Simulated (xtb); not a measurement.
Input for xtb: GFN2-xTB on SiH4 (SMILES [SiH4]), a point of a bond scan (R = 2.961 Å).

```
$ xtb mol.xyz --gfn 2 --sp --chrg 0 --uhf 0
5

Si     0.00000000    -0.00000000    -0.00000000
H     -0.36728146    -2.29269776    -1.83671240
H     -0.73864197     1.17247397    -0.52050995
H      1.44017280     0.32787109     0.09808491
H     -0.51789009    -0.35399618     1.34078124
```

Output:

```
[...]
           -------------------------------------------------
          |                Calculation Setup                |
           -------------------------------------------------



molecular fragmentation (1/2 indicates fragments):
12111
# atoms in fragment 1/2:     4     1
 fragment masses (1/2) :       31.11        1.01
CMA distance (Bohr)    :   5.685
constraining FC (au)   :  0.0500

           -------------------------------------------------
          |                 G F N 2 - x T B                 |
           -------------------------------------------------

        Reference                      10.1021/acs.jctc.8b01176
      * Hamiltonian:
        H0-scaling (s, p, d)           1.850000    2.230000    2.230000
        zeta-weighting                 0.500000
      * Dispersion:
        s8                             2.700000
        a1                             0.520000
        a2                             5.000000
        s9                             5.000000
      * Repulsion:
        kExp                           1.500000    1.000000
        rExp                           1.000000
      * Coulomb:
        alpha                          2.000000
        third order                    shell-resolved
        anisotropic                    true
        a3                             3.000000
        a5                             4.000000
        cn-shift                       1.200000
        cn-exp                         4.000000
        max-rad                        5.000000


          ...................................................
          :                      SETUP                      :
          :.................................................:
          :  # basis functions                  14          :
          :  # atomic orbitals                  13          :
          :  # shells                            7          :
          :  # electrons                         8          :
          :  max. iterations                   250          :
          :  Hamiltonian                  GFN2-xTB          :
          :  restarted?                      false          :
          :  GBSA solvation                  false          :
          :  PC potential                    false          :
          :  electronic temp.          300.0000000     K    :
          :  accuracy                    1.0000000          :
          :  -> integral cutoff          0.2500000E+02      :
          :  -> integral neglect         0.1000000E-07      :
          :  -> SCF convergence          0.1000000E-05 Eh   :
          :  -> wf. convergence          0.1000000E-03 e    :
          :  Broyden damping             0.4000000          :
          :  net charge                          0          :
          :  unpaired electrons                  0          :
          ...................................................

 iter      E             dE          RMSdq      gap      omega  full diag
   1     -3.4571272 -0.345713E+01  0.103E+01    3.66       0.0  T
   2     -3.4045363  0.525909E-01  0.989E+00    1.32       1.0  T
   3     -3.5990092 -0.194473E+00  0.559E+00    1.90       1.0  T
   4     -3.6627748 -0.637656E-01  0.188E+00    1.12       1.0  T
   5     -3.6629523 -0.177508E-03  0.197E+00    1.10       1.0  T
   6     -3.6563285  0.662379E-02  0.182E+00    1.19       1.0  T
   7     -3.6629240 -0.659555E-02  0.262E-01    1.09       1.0  T
   8     -3.6629605 -0.364858E-04  0.293E-01    1.06       1.0  T
   9     -3.6631429 -0.182400E-03  0.278E-02    1.08       1.6  T
  10     -3.6631447 -0.174348E-05  0.965E-03    1.08       4.6  T
  11     -3.6631447  0.275406E-10  0.530E-03    1.08       8.4  T
  12     -3.6631447 -0.632006E-07  0.386E-03    1.08      11.6  T
  13     -3.6631448 -0.290878E-07  0.758E-04    1.08      59.0  T
  14     -3.6631448 -0.180331E-08  0.638E-05    1.08     700.8  T

   *** convergence criteria satisfied after 14 iterations ***

         #    Occupation            Energy/Eh            Energy/eV
      -------------------------------------------------------------
         1        2.0000           -0.7173364             -19.5197
         2        2.0000           -0.4535384             -12.3414
         3        2.0000           -0.4535384             -12.3414
         4        2.0000           -0.3460642              -9.4169 (HOMO)
         5                         -0.3064936              -8.3401 (LUMO)
         6                         -0.2080650              -5.6617
         7                         -0.2080650              -5.6617
         8                         -0.1389898              -3.7821
         9                         -0.1225573              -3.3350
       ...                                ...                  ...
        13                          0.6181666              16.8212
      -------------------------------------------------------------
                  HL-Gap            0.0395706 Eh            1.0768 eV
             Fermi-level           -0.3262789 Eh           -8.8785 eV

 SCC (total)                   0 d,  0 h,  0 min,  0.002 sec
 SCC setup                      ...        0 min,  0.000 sec (  4.234%)
 Dispersion                     ...        0 min,  0.000 sec (  1.992%)
 classical contributions        ...        0 min,  0.000 sec (  0.899%)
 integral evaluation            ...        0 min,  0.000 sec ( 11.435%)
 iterations                     ...        0 min,  0.001 sec ( 64.107%)
 molecular gradient             ...        0 min,  0.000 sec ( 14.210%)
 printout                       ...        0 min,  0.000 sec (  2.677%)

         :::::::::::::::::::::::::::::::::::::::::::::::::::::
         ::                     SUMMARY                     ::
         :::::::::::::::::::::::::::::::::::::::::::::::::::::
         :: total energy              -3.639022344343 Eh    ::
         :: gradient norm              0.038581540910 Eh/a0 ::
         :: HOMO-LUMO gap              1.076771750553 eV    ::
         ::.................................................::
         :: SCC energy                -3.663144336854 Eh    ::
         :: -> isotropic ES            0.020054123561 Eh    ::
         :: -> anisotropic ES         -0.000383371745 Eh    ::
         :: -> anisotropic XC          0.005723731739 Eh    ::
         :: -> dispersion             -0.002170570709 Eh    ::
         :: repulsion energy           0.024121992510 Eh    ::
         :: add. restraining           0.000000000000 Eh    ::
         :: total charge              -0.000000000000 e     ::
         :::::::::::::::::::::::::::::::::::::::::::::::::::::

           -------------------------------------------------
          |                Property Printout                |
           -------------------------------------------------

    * Orbital Energies and Occupations

         #    Occupation            Energy/Eh            Energy/eV
      -------------------------------------------------------------
         1        2.0000           -0.7173364             -19.5197
         2        2.0000           -0.4535384             -12.3414
         3        2.0000           -0.4535384             -12.3414
         4        2.0000           -0.3460642              -9.4169 (HOMO)
         5                         -0.3064936              -8.3401 (LUMO)
         6                         -0.2080650              -5.6617
         7                         -0.2080650              -5.6617
         8                         -0.1389898              -3.7821
         9                         -0.1225573              -3.3350
        10                         -0.1225573              -3.3350
        11                          0.4242353              11.5440
        12                          0.6181665              16.8212
Note: The following floating-point exceptions are signalling: IEEE_DENORMAL
normal termination of xtb
        13                          0.6181666              16.8212
      -------------------------------------------------------------
                  HL-Gap            0.0395706 Eh            1.0768 eV
             Fermi-level           -0.3262789 Eh           -8.8785 eV

     #   Z          covCN         q      C6AA      α(0)
     1  14 Si       2.740     0.463   176.377    29.166
     2   1 H        0.000    -0.279    47.789    12.640
     3   1 H        0.913    -0.061     4.384     3.275
     4   1 H        0.913    -0.061     4.384     3.275
     5   1 H        0.913    -0.061     4.384     3.275

 Mol. C6AA /au·bohr⁶  :        690.888048
 Mol. C8AA /au·bohr⁸  :      24747.470603
 Mol. α(0) /au        :         51.630772


Wiberg/Mayer (AO) data.
largest (>0.10) Wiberg bond orders for each atom

 ---------------------------------------------------------------------------
     #   Z sym  total        # sym  WBO       # sym  WBO       # sym  WBO
 ---------------------------------------------------------------------------
     1  14 Si   3.501 --     5 H    0.885     3 H    0.885     4 H    0.885
                             2 H    0.846
     2   1 H    0.922 --     1 Si   0.846
     3   1 H    0.996 --     1 Si   0.885
     4   1 H    0.996 --     1 Si   0.885
     5   1 H    0.996 --     1 Si   0.885
 ---------------------------------------------------------------------------

Topologies differ in total number of bonds
Writing topology from bond orders to xtbtopo.mol

molecular dipole:
                 x           y           z       tot (Debye)
 q only:        0.172       1.075       0.861
   full:        0.180       1.121       0.898       3.678
molecular quadrupole (traceless):
                xx          xy          yy          xz          yz          zz
 q only:        3.932      -1.188      -3.294      -0.952      -5.942      -0.638
  q+dip:        3.436      -1.038      -2.878      -0.832      -5.191      -0.557
   full:        3.793      -1.146      -3.178      -0.918      -5.732      -0.615


           -------------------------------------------------
          | TOTAL ENERGY               -3.639022344343 Eh   |
          | GRADIENT NORM               0.038581540910 Eh/α |
          | HOMO-LUMO GAP               1.076771750553 eV   |
           -------------------------------------------------

------------------------------------------------------------------------
------------------------------------------------------------------------
 total:
 SCF:
```

The run finished.

Cost: around 0.03 core-seconds (rough).
